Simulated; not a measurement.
A comparison from first-principles data. When phonons scatter at every half wavelength, the thermal conductivity falls to a floor that sound speeds and atom density alone fix.

The reference row is α-quartz SiO2. High-temperature limit of the Cahill–Pohl model. A layer 20 nm thick carries 3 GW/m².

Levels of theory: v_l, v_t, Young's modulus: r²SCAN, elastic tensor, Hill average; volume per atom: r²SCAN, relaxed cell; gap: r²SCAN.

Runs started from generated or typed cells of the structure named: CsCl (for some of its values). Spin–orbit coupling is left out unless named; in separate runs it moves the gap by CsCl −0.06 eV (r²SCAN), AgBr −0.08 eV (r²SCAN), AgI −0.22 eV (r²SCAN); it moves the gap of BaO, RbCl by under 0.05 eV.

```
crystal                   v_l (km/s)  v_t (km/s)  V (Å³/atom)  Young's modulus (GPa)  E_g (eV)  measured κ near 300 K (W/(m·K))
------------------------  ----------  ----------  -----------  ---------------------  --------  -------------------------------
CsCl (CsCl type)                2.88        1.65        35.49                   27.0      5.91                                –
BaO (rock salt)                 4.58        2.50        21.30                   96.0      2.38                                –
AgBr (rock salt)                3.02        1.25        24.20                   28.2      1.29                                –
LiCl (rock salt)                5.63        3.37        16.70                   58.3      7.29                                –
AgI (zinc blende)               2.55        0.95        35.55                   14.1      1.82                                –
RbCl (rock salt)                3.17        1.73        36.17                   21.4      5.55                             2.80
KCl (rock salt)                 4.08        2.29        31.15                   26.5      5.83                             7.10
α-quartz SiO2, reference        6.07        4.09        12.62                   95.7      6.60                                –
```

Model: κ_min = k_B n^(2/3)(v_l + 2v_t)/2.48 = 0.5567 (v_l + 2v_t)/V^(2/3); drop = flux × thickness/κ_min; relative value = κ_min/κ_min,ref.

### Question
From the table, find κ_min, temperature drop and relative κ_min for RbCl.

### Answer

- κ_min = 0.5567 × (3.17 + 2 × 1.73)/36.17^(2/3) = 0.337 W/(m·K)
- temperature drop: 3 GW/m² × 20 nm/0.337 = 180 K
- relative κ_min: 0.337/1.464 = 0.23

### Question
Put the candidates in order of relative κ_min, lowest first.

### Answer
The same steps for every row:

```csv
crystal,κ_min (W/(m·K)),temperature drop (K),κ_min (relative)
CsCl (CsCl type),0.319,190,0.22
BaO (rock salt),0.694,86,0.47
AgBr (rock salt),0.367,160,0.25
LiCl (rock salt),1.054,57,0.72
AgI (zinc blende),0.229,260,0.16
RbCl (rock salt),0.337,180,0.23
KCl (rock salt),0.487,120,0.33
"α-quartz SiO2, reference",1.464,41,1.00
```

Ranking by relative κ_min, lowest first: AgI (0.16 ± 0.0035), CsCl (0.22 ± 0.0048), RbCl (0.23 ± 0.0051), AgBr (0.25 ± 0.0056), KCl (0.33 ± 0.0074), BaO (0.47 ± 0.011), LiCl (0.72 ± 0.016), α-quartz SiO2 (1.00 ± 0.022). The ± follows from allowances picked for this note (v_l 3 %, v_t 3 %, volume per atom 1 %), carried to first order and added in quadrature, each row's own inputs moving alone; ≈ joins neighbours closer than their two ± added in quadrature. On this figure 7 of 7 candidates do clearly better than the reference.

### Question
How does κ_min vary with Young's modulus across these crystals?

### Answer
κ_min rises with Young's modulus in these rows (rank correlation 0.81 over 8 rows). The usual reason: stiff bonds mean fast sound.

κ_min estimates the floor for disordered forms near or above the Debye temperature; it is no prediction for the crystal, which as a rule conducts more, and far more where bonds are stiff. Only crystals with gaps over 1.2 eV at this level were drawn, so that electrons carry little heat when undoped. Where several phases of a formula are at hand, those over 0.1 eV/atom above the lowest were not drawn (by r²SCAN where it compared them, else by the largest value; a layered or molecular lowest phase counts only with a dispersion term); other phases could lie lower still. Crystals of Pb, Bi, Tl or Hg, those whose gap spin–orbit coupling moves by over 0.3 eV, and those of Te, I or Sb with no such test at hand were not drawn. The rows are a sample and no shortlist: familiar crystals first, some related and some not, whatever their agreement with measurement; tables with many equal figures were not kept. Limits of the draw: no hydrogen; for moduli and speeds, an anisotropy index under 2.5, no layered crystals; no unfamiliar magnets, and cubic perovskites only if shown or known to be stable. As a rule kept out of such tables: 4f compounds, open-shell compounds run without a Hubbard term, cells found unstable in the tests at hand, cells close to a higher symmetry, and runs set to a pressure or over 12 % in volume from the crystal's fullest run. A dash marks a value that is not given here.

A measured value of the kinds listed is shown where the reference table holds a checked lead value of that kind for the structure, not marked there as doubtful, approximate or recalled, whatever its agreement with ours; values from the Materials Project, the COD, web pages and sources after 2024 are not used, and direct gaps only where our runs find the gap direct. Sources of the measured entries: RbCl κ near 300 K (lattice; room temperature; 300 K), KCl κ near 300 K (lattice; room temperature; 300 K), as given in Toher et al. 2017, arXiv:1611.05714. Differences from them hold thermal and zero-point effects unless the basis says static lattice.
